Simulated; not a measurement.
Task: Ag (fcc (Cu type), Fm-3m) is relaxed with DFT-r²SCAN with PAW potentials. What lattice parameters of the conventional cell result?

Result: a = 4.105 Å.

Measured, for comparison: a (Å) 4.062 [static lattice; 0 K; as given in Daniel Mejia-Rodriguez, S. B. Trickey, Physical review. B. (2018), arXiv:1807.09216] against 4.105. The calculation is for a static lattice.

The cell was relaxed with r²SCAN under the symmetry of its start. No spin polarisation was allowed.

Potentials: the earlier of the program's two PAW sets. The files were generated under PBE; for other functionals the program regenerates the frozen cores, and for LDA and PBEsol the local potential too.
